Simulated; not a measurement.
Results of r²SCAN+SOC (PAW) for ZrS3 (P2₁/m, No. 11; cell taken from a computed entry).

Run with plane-wave cutoff 560 eV, 8×10×4 k mesh (along the axes of the cell as run), Fermi–Dirac smearing 0.01 eV, PAW data made under PBE.

Cell (relaxed with PBEsol):

Space group P2₁/m (No. 11); a = 5.080 Å, b = 3.601 Å, c = 9.090 Å, α = 90.00°, β = 97.09°, γ = 90.00°

| atom | site | symmetry | x | y | z |
|---|---|---|---|---|---|
| Zr | 2e | m | 0.7163 | 0.2500 | 0.3475 |
| S | 2e | m | 0.1174 | 0.2500 | 0.8248 |
| S | 2e | m | 0.2379 | 0.2500 | 0.4454 |
| S | 2e | m | 0.4733 | 0.7500 | 0.1754 |

Task: What does this level give for the band gap, smallest direct gap on the k points sampled and Γ–Γ gap?

Result: 
* **band gap**: 1.37 eV (indirect)
* **smallest direct gap on the k points sampled**: 1.50 eV
* **Γ–Γ gap**: 1.57 eV

Measured, for comparison: band gap 1.91 eV (temperature not stated, the source names no phase, no zero-point or thermal correction, measured, cited, our sources range from 1.91 to 2.00; as tabulated in Island et al. (2017), arXiv:1702.01865). Computed (rounded) less measured: band gap -0.54 eV (-0.54 eV to -0.63 eV over the range).

Note: cell and atoms aren't relaxed at this level (largest force component 0.20 eV/Å, pressure 3.0 GPa); the cell has widely spaced layers and the level no dispersion term, so their spacing and the moduli can rest on weak binding.

Computed values are for the static lattice.

The result took around 18 core-minutes (rough).
